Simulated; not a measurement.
In DFT-r²SCAN+D4 with PAW potentials, Pd in the fcc (Cu type) structure (Fm-3m) relaxes to a = 3.900 Å. Pd has 12 nearest neighbours from 2.76 Å (cuboctahedral).

Electronic character: metallic (no gap).

Measured, for comparison: a (Å) 3.876 [static lattice; 0 K; as given in Daniel Mejia-Rodriguez, S. B. Trickey, Physical review. B. (2018), arXiv:1807.09216] against 3.900. The calculation is for a static lattice.

Symmetry was held in the r²SCAN+D4 relaxation. The run is not spin-polarised. The pairwise dispersion correction was not fitted to metals. Spin–orbit coupling is left out wherever it is not named.

Potentials: the earlier of the program's two PAW sets. The files were generated under PBE; for other functionals the program regenerates the frozen cores, and for LDA and PBEsol the local potential too.
